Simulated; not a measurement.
**How well does each level of theory give the bulk modulus of zinc-blende InSb?**

Reference value: 46.1 GPa (measured, 0 K value with the zero-point phonon effect removed; as tabulated in Mejia-Rodriguez and Trickey (2018), arXiv:1807.09216).

Question: What do LDA, PBE, PBE+SOC, PBEsol, PBEsol+SOC, r²SCAN, r²SCAN+SOC, HSE06, PBE0 give, and how far is each from the reference?

Answer: 
| level (code) | value (GPa) | cell (Å³/atom) | error (%) |
|---|---|---|---|
| LDA | 46.6 | 33.54 | +1.1 |
| PBE | 36.7 | 36.51 | -20 |
| PBE+SOC | 36.3 | 36.52 | -21 |
| PBEsol | 42.8 | 34.63 | -7.2 |
| PBEsol+SOC | 42.5 | 34.62 | -7.8 |
| r²SCAN | 43.3 | 35.22 | -6.1 |
| r²SCAN+SOC | 43.2 | 35.22 | -6.3 |
| HSE06 | 44.0 | 35.07 | -4.6 |
| PBE0 | 45.4 | 34.93 | -1.5 |

Nearest, counting each level that can't be told from LDA with a margin of 5.0 % (twice that across the reference) picked here for doubts on the reference and the settings: LDA (+1.1 %), PBE0 (-1.5 %), HSE06 (-4.6 %), r²SCAN (-6.1 %), r²SCAN+SOC (-6.3 %), PBEsol (-7.2 %), PBEsol+SOC (-7.8 %). Farthest off: PBE (-20 %), PBE+SOC (-21 %). Within 15 %: LDA, PBEsol, PBEsol+SOC, r²SCAN, r²SCAN+SOC, HSE06, PBE0. Of the first-principles levels, DFT without exact exchange (LDA, PBEsol, PBEsol+SOC, r²SCAN, r²SCAN+SOC) would do here.

Each level is taken at its own relaxed cell. Cutoffs and k meshes differ between the levels. The program's density-functional and Hartree–Fock values are scalar-relativistic unless marked +SOC, with PAW data made under PBE.

Differences are worked out from the printed values.

The program is a first-principles code.
